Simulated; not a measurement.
# C₆H₆: a spread of methods and bases

How do the results and run time of C₆H₆ respond when the settings are drawn wide?

Computed with an electronic-structure code, Gaussian basis. Level: the settings change from run to run.

### 1 The relaxed structure

The geometry comes from an earlier relaxation with PBE0-D4 in a triple-zeta def2 set; it is a stationary point, not always the lowest conformer.

SMILES `C1=CC2C3C1C23`, 12 atoms, charge 0, spin multiplicity 1.

Atoms are counted from 1 here; the program's logs count them from 0.

Bond lengths: C1–C2 1.331 Å, C1–C5 1.501 Å, C1–H7 1.080 Å, C2–C3 1.501 Å, C2–H8 1.080 Å, C3–C4 1.516 Å, C3–C6 1.516 Å, C3–H9 1.083 Å, C4–C5 1.516 Å, C4–C6 1.439 Å, C4–H10 1.080 Å, C5–C6 1.516 Å, C5–H11 1.083 Å, C6–H12 1.080 Å. Angles: C2–C1–C5 105.5°, C2–C1–H7 128.9°, C5–C1–H7 125.6°, C1–C2–C3 105.5°, C1–C2–H8 128.9°, C3–C2–H8 125.6°, C2–C3–C4 108.7°, C2–C3–C6 108.7°, C2–C3–H9 123.7°, C4–C3–C6 56.7°, C4–C3–H9 120.2°, C6–C3–H9 120.2°, C3–C4–C5 89.5°, C3–C4–C6 61.7°, C3–C4–H10 135.2°, C5–C4–C6 61.7°, C5–C4–H10 135.2°, C6–C4–H10 134.4° and more.

### 2 B2PLYP/def2-mTZVP

Set apart from the defaults: charge -1, multiplicity 2, a grid of angular degree 47, relativity set to scalar.

in.yaml reads:

```yaml
crystal:
  periodic: [false, false, false]
  atoms:
    - {symbol: C, position_ang: [-0.524721, -1.200472, -0.595509]}
    - {symbol: C, position_ang: [-0.081937, -1.277443, 0.657664]}
    - {symbol: C, position_ang: [0.395321, 0.103338, 1.000405]}
    - {symbol: C, position_ang: [0.887790, 0.776624, -0.265974]}
    - {symbol: C, position_ang: [-0.314504, 0.226726, -1.008688]}
    - {symbol: C, position_ang: [-0.425799, 1.110382, 0.218640]}
    - {symbol: H, position_ang: [-0.950113, -1.977903, -1.213096]}
    - {symbol: H, position_ang: [-0.056435, -2.133254, 1.316229]}
    - {symbol: H, position_ang: [0.817888, 0.372394, 1.960417]}
    - {symbol: H, position_ang: [1.761550, 1.350132, -0.539449]}
    - {symbol: H, position_ang: [-0.576196, 0.614733, -1.985184]}
    - {symbol: H, position_ang: [-0.932846, 2.034725, 0.454543]}
basis:
  gaussian: {orbitals: def2-mTZVP, final_grid: {core_spheres: 20, valence_spheres: 16, degree: 47}}
total_charge: -1
magnetization: {spin_polarized: true, initial_magnetization: 1}
hamiltonian: {xc: {name: B2PLYP}, pseudopotentials: {relativity: scalar}}
```

Started as:

```bash
dft run in.yaml --threads 4 --pin off --events-out ev --progress --plain --max-ram 10444MiB
```

The program printed:

```text
Functional definition: B2PLYP
  name "B2PLYP"
  cite "Grimme, J. Chem. Phys. 124, 034108 (2006) doi:10.1063/1.2148954"
  cite "Becke, Phys. Rev. A 38, 3098 (1988) doi:10.1103/PhysRevA.38.3098"
  cite "Lee, Yang & Parr, Phys. Rev. B 37, 785 (1988) doi:10.1103/PhysRevB.37.785"
  parameter a = 0.53
  parameter c = 0.27
  exchange = (1 - a)*b88_x + a*exact_x
  correlation = (1 - c)*lyp_c + c*(mp2_os + mp2_ss)
1264 factors; integrals over basis functions are off by at most 9.0e-4 eV
mean field evaluation 1: about -6298.4426 eV, gradient 3.1e1 eV
mean field evaluation 2: about -6298.4481 eV, gradient 3.1e1 eV
mean field evaluation 4: about -6303.1881 eV, gradient 3.1e0 eV
mean field evaluation 8: about -6303.2347 eV, gradient 8.7e-2 eV
mean field evaluation 16: about -6303.2348 eV, gradient 1.8e-4 eV
mean field evaluation 32: about -6301.6405 eV, gradient 2.1e0 eV
mean field -6303.23479088 eV, -231.6396060788 hartree, gradient 8.2e-6 eV, S^2 0.757137; 4 other end points of the search recorded, 0 dependent functions left out
6 core orbitals not correlated: weight in the atoms' cores, before any rotation towards them, 1.000 or more for the frozen orbitals, at most 0.000 for the correlated occupied ones
reference -6303.23496491 eV, -231.6396124743 hartree; 16, 15 occupied and 110, 111 virtual orbitals, 1264 factors
second order -27.47645373 eV of doubles, -0.00000000 eV of singles
Total energy: -6310.65360742 eV, -231.9122425579 hartree
Relativity: scalar
```

Run time: 7 s. Hardware: 4 threads of Arm Neoverse V2, shared host; peak memory 0.54 GiB.

⟨S²⟩ 0.757.

### 3 wPBEh/def2-SVPD

Changes to in.yaml since step 2:

```diff
@@ -16,5 +16,3 @@
 basis:
-  gaussian: {orbitals: def2-mTZVP, final_grid: {core_spheres: 20, valence_spheres: 16, degree: 47}}
-total_charge: -1
-magnetization: {spin_polarized: true, initial_magnetization: 1}
-hamiltonian: {xc: {name: B2PLYP}, pseudopotentials: {relativity: scalar}}
+  gaussian: {orbitals: def2-SVPD}
+hamiltonian: {xc: {name: wPBEh}}
```

Same command.

The program printed, shortened:

```text
Functional definition: wPBEh
  name "wPBEh"
  cite "Heyd, Scuseria & Ernzerhof, J. Chem. Phys. 118, 8207 (2003) doi:10.1063/1.1564060"
  cite "Krukau, Vydrov, Izmaylov & Scuseria, J. Chem. Phys. 125, 224106 (2006) doi:10.1063/1.2404663"
  cite "Heyd & Scuseria, J. Chem. Phys. 120, 7274 (2004) doi:10.1063/1.1668634"
  cite "Ernzerhof & Perdew, J. Chem. Phys. 109, 3313 (1998) doi:10.1063/1.476928"
  cite "Perdew, Burke & Ernzerhof, Phys. Rev. Lett. 77, 3865 (1996) doi:10.1103/PhysRevLett.77.3865"
  parent pbe
[...]
1398 factors; their error is unknown
172 factors; integrals over basis functions are off by at most 2.6e-7 eV
[...]
mean field -6305.36048832 eV, -231.7177240189 hartree, gradient 2.8e-5 eV, S^2 0.000000; 0 other end points of the search recorded, 0 dependent functions left out
reference -6305.36053069 eV, -231.7177255762 hartree; 21, 21 occupied and 147, 147 virtual orbitals, 1398 factors
Total energy: -6305.36053069 eV, -231.7177255762 hartree
```

Run time: 1.7 s. Hardware: 4 threads of Arm Neoverse V2, shared host; peak memory 0.31 GiB.

### 4 r2SCAN0/def2-TZVPD

This run has multiplicity 3, restricted open-shell orbitals.

Changes to in.yaml since step 3:

```diff
@@ -16,3 +16,5 @@
 basis:
-  gaussian: {orbitals: def2-SVPD}
-hamiltonian: {xc: {name: wPBEh}}
+  gaussian: {orbitals: def2-TZVPD}
+magnetization: {spin_polarized: false, initial_magnetization: 2}
+hamiltonian: {xc: {name: r2SCAN0}}
+output: {forces: true}
```

The command is unchanged.

The program printed, shortened:

```text
Functional definition: r2SCAN0
  name "r2SCAN0"
  cite "Bursch, Neugebauer, Ehlert & Grimme, J. Chem. Phys. 156, 134105 (2022) doi:10.1063/5.0086040"
  cite "Furness, Kaplan, Ning, Perdew & Sun, J. Phys. Chem. Lett. 11, 8208 (2020) doi:10.1021/acs.jpclett.0c02405"
  cite "Furness, Kaplan, Ning, Perdew & Sun, J. Phys. Chem. Lett. 11, 9248 (2020) doi:10.1021/acs.jpclett.0c03077"
  parent r2scan
[...]
1350 factors; their error is unknown
[...]
mean field -6310.82202863 eV, -231.9184319233 hartree, gradient 2.3e-5 eV, S^2 2.000000; 0 other end points of the search recorded, 0 dependent functions left out
[...]
reference -6310.82204183 eV, -231.9184324086 hartree; 22, 20 occupied and 254, 256 virtual orbitals, 1350 factors
Total energy: -6310.82204183 eV, -231.9184324086 hartree
Atom 0 at    -0.524721    -1.200472    -0.595509 Å, force    -2.798811     1.415315    -8.561116 eV/Å
[...]
Atom 2 at     0.395321     0.103338     1.000405 Å, force     0.037277    -0.625127     0.531062 eV/Å
Atom 3 at     0.887790     0.776624    -0.265974 Å, force    -0.138296    -0.127450     0.041059 eV/Å
Atom 4 at    -0.314504     0.226726    -1.008688 Å, force    -0.327857    -0.561613    -0.501248 eV/Å
Atom 5 at    -0.425799     1.110382     0.218640 Å, force     0.063382    -0.178708    -0.033409 eV/Å
Atom 6 at    -0.950113    -1.977903    -1.213096 Å, force     0.087914     0.268468     0.053444 eV/Å
Atom 7 at    -0.056435    -2.133254     1.316229 Å, force     0.045343     0.275863    -0.067090 eV/Å
Atom 8 at     0.817888     0.372394     1.960417 Å, force    -0.074552    -0.055919    -0.163272 eV/Å
Atom 9 at     1.761550     1.350132    -0.539449 Å, force    -0.165529    -0.330265     0.038192 eV/Å
Atom 10 at    -0.576196     0.614733    -1.985184 Å, force     0.042166    -0.076225     0.166588 eV/Å
Atom 11 at    -0.932846     2.034725     0.454543 Å, force    -0.006101    -0.370780    -0.020607 eV/Å
Dipole moment:     0.048334     0.197429    -0.004952 e Å
```

Run time: 13 s. Hardware: 4 threads of Arm Neoverse V2, shared host; peak memory 0.99 GiB.

Largest force 9.118 eV/Å, dipole 0.98 D.

### 5 HSE06/def2-SVPD

This run has multiplicity 3, density fitting with cc-pVTZ-jkfit, a grid of angular degree 23, D3(BJ) with three-body dispersion, the search for lower states set to light.

Changes to in.yaml since step 4:

```diff
@@ -16,5 +16,6 @@
 basis:
-  gaussian: {orbitals: def2-TZVPD}
-magnetization: {spin_polarized: false, initial_magnetization: 2}
-hamiltonian: {xc: {name: r2SCAN0}}
+  gaussian: {orbitals: def2-SVPD, fitting: {mean_field: cc-pVTZ-jkfit}, final_grid: {core_spheres: 8, valence_spheres: 7, degree: 23}}
+magnetization: {spin_polarized: true, initial_magnetization: 2}
+hamiltonian: {xc: {name: HSE06}, dispersion: d3bjatm}
+scf: {lower_state_search: light}
 output: {forces: true}
```

Launched as before.

The program printed:

```text
Functional definition: HSE06
  name "HSE06"
  cite "Heyd, Scuseria & Ernzerhof, J. Chem. Phys. 118, 8207 (2003) doi:10.1063/1.1564060"
  cite "Krukau, Vydrov, Izmaylov & Scuseria, J. Chem. Phys. 125, 224106 (2006) doi:10.1063/1.2404663"
  cite "Heyd & Scuseria, J. Chem. Phys. 120, 7274 (2004) doi:10.1063/1.1668634"
  cite "Ernzerhof & Perdew, J. Chem. Phys. 109, 3313 (1998) doi:10.1063/1.476928"
  cite "Perdew, Burke & Ernzerhof, Phys. Rev. Lett. 77, 3865 (1996) doi:10.1103/PhysRevLett.77.3865"
  parent pbe
  parameter a = 0.25
  parameter omega = 0.11/bohr
  # The whole range is PBE's own exchange, as in plane waves. The composition of these papers is wPBEh.
  exchange = pbe_x - a*pbe_x_sr(omega) + a*exact_x_sr(omega)
  correlation = pbe_c
654 factors; integrals over basis functions are off by at most 1.4e-1 eV
654 factors; integrals over basis functions are off by at most 1.9e-7 eV
mean field evaluation 1: about -6293.4012 eV, gradient 3.7e1 eV
mean field evaluation 2: about -6278.6222 eV, gradient 6.1e1 eV
mean field evaluation 4: about -6300.7467 eV, gradient 5.8e0 eV
mean field evaluation 8: about -6300.9253 eV, gradient 1.2e-1 eV
mean field evaluation 16: about -6300.9254 eV, gradient 4.0e-5 eV
mean field -6300.92542773 eV, -231.5547385486 hartree, gradient 4.1e-5 eV, S^2 2.009505; 0 other end points of the search recorded, 0 dependent functions left out
the calculation of the forces begins
reference -6300.92547516 eV, -231.5547402915 hartree; 22, 20 occupied and 146, 148 virtual orbitals, 654 factors
Total energy: -6301.09292369 eV, -231.5608939114 hartree
Atom 0 at    -0.524721    -1.200472    -0.595509 Å, force    -2.837634     1.640181    -8.821223 eV/Å
Atom 1 at    -0.081937    -1.277443     0.657664 Å, force     3.376332     0.560002     8.766007 eV/Å
Atom 2 at     0.395321     0.103338     1.000405 Å, force    -0.059911    -0.879413     0.442785 eV/Å
Atom 3 at     0.887790     0.776624    -0.265974 Å, force    -0.061182    -0.171604     0.011106 eV/Å
Atom 4 at    -0.314504     0.226726    -1.008688 Å, force    -0.358028    -0.827550    -0.399923 eV/Å
Atom 5 at    -0.425799     1.110382     0.218640 Å, force    -0.025059    -0.180798    -0.002296 eV/Å
Atom 6 at    -0.950113    -1.977903    -1.213096 Å, force    -0.103107    -0.090731    -0.216929 eV/Å
Atom 7 at    -0.056435    -2.133254     1.316229 Å, force     0.052057    -0.117708     0.222169 eV/Å
Atom 8 at     0.817888     0.372394     1.960417 Å, force     0.111597     0.047251     0.270194 eV/Å
Atom 9 at     1.761550     1.350132    -0.539449 Å, force     0.235632    -0.091851    -0.088895 eV/Å
Atom 10 at    -0.576196     0.614733    -1.985184 Å, force    -0.080323     0.080599    -0.273401 eV/Å
Atom 11 at    -0.932846     2.034725     0.454543 Å, force    -0.250374     0.031623     0.090406 eV/Å
Dipole moment:     0.049613     0.202651    -0.005083 e Å
```

Run time: 2.1 s. Hardware: 4 threads of Arm Neoverse V2, shared host; peak memory 0.55 GiB.

Largest force 9.410 eV/Å, dipole 1.00 D, ⟨S²⟩ 2.010.

### 6 PBE/x2c-TZVPPall

This run has atoms shaken by 0.03 Å, D3(BJ) dispersion.

in.yaml reads:

```yaml
crystal:
  periodic: [false, false, false]
  atoms:
    - {symbol: C, position_ang: [-0.511190, -1.201515, -0.591763]}
    - {symbol: C, position_ang: [-0.126607, -1.228263, 0.606228]}
    - {symbol: C, position_ang: [0.329434, 0.128059, 1.016332]}
    - {symbol: C, position_ang: [0.867016, 0.830735, -0.262273]}
    - {symbol: C, position_ang: [-0.264158, 0.248940, -1.020612]}
    - {symbol: C, position_ang: [-0.374017, 1.107367, 0.162795]}
    - {symbol: H, position_ang: [-0.908091, -2.013224, -1.285479]}
    - {symbol: H, position_ang: [-0.049571, -2.114581, 1.308052]}
    - {symbol: H, position_ang: [0.813152, 0.361688, 1.915550]}
    - {symbol: H, position_ang: [1.704392, 1.360873, -0.535225]}
    - {symbol: H, position_ang: [-0.572610, 0.612118, -1.974324]}
    - {symbol: H, position_ang: [-0.889740, 1.981560, 0.406301]}
basis:
  gaussian: {orbitals: x2c-TZVPPall}
hamiltonian: {xc: {name: PBE}, dispersion: d3bj}
output: {forces: true}
```

Launched as before.

The program printed, shortened:

```text
Functional definition: PBE
  name "PBE"
  cite "Perdew, Burke & Ernzerhof, Phys. Rev. Lett. 77, 3865 (1996) doi:10.1103/PhysRevLett.77.3865"
  parent pbe
[...]
1434 factors; their error is unknown
[...]
mean field -6312.10225898 eV, -231.9654795209 hartree, gradient 3.3e-5 eV, S^2 0.000000; 0 other end points of the search recorded, 0 dependent functions left out
[...]
reference -6312.10230177 eV, -231.9654810936 hartree; 21, 21 occupied and 249, 249 virtual orbitals, 1434 factors
Total energy: -6312.37515361 eV, -231.9755082136 hartree
Relativity: scalar
Atom 0 at    -0.511190    -1.201515    -0.591763 Å, force    -1.885938    -0.276267    -6.144425 eV/Å
Atom 1 at    -0.126607    -1.228263     0.606228 Å, force     1.751165    -2.338368     6.377447 eV/Å
Atom 2 at     0.329434     0.128059     1.016332 Å, force     0.483801    -0.659131    -1.372919 eV/Å
Atom 3 at     0.867016     0.830735    -0.262273 Å, force     2.771780    -2.121636    -0.558639 eV/Å
Atom 4 at    -0.264158     0.248940    -1.020612 Å, force    -0.938824    -1.670262    -1.029556 eV/Å
Atom 5 at    -0.374017     1.107367     0.162795 Å, force    -3.897093     1.536198     1.998877 eV/Å
Atom 6 at    -0.908091    -2.013224    -1.285479 Å, force     0.547467     1.065592     1.033212 eV/Å
Atom 7 at    -0.049571    -2.114581     1.308052 Å, force    -0.197208     0.966102    -0.798459 eV/Å
Atom 8 at     0.813152     0.361688     1.915550 Å, force     0.384145     0.425728     1.456105 eV/Å
Atom 9 at     1.704392     1.360873    -0.535225 Å, force     2.007489     1.222496    -0.447100 eV/Å
Atom 10 at    -0.572610     0.612118    -1.974324 Å, force    -0.046419     0.407291    -0.767126 eV/Å
Atom 11 at    -0.889740     1.981560     0.406301 Å, force    -0.980365     1.442256     0.252582 eV/Å
Dipole moment:     0.066884     0.203165    -0.004228 e Å
```

It took 2.5 s on 4 threads of Arm Neoverse V2, shared host; peak memory 0.36 GiB.

Largest force 7.015 eV/Å, dipole 1.03 D.

(Continued in part 2 of 2.)
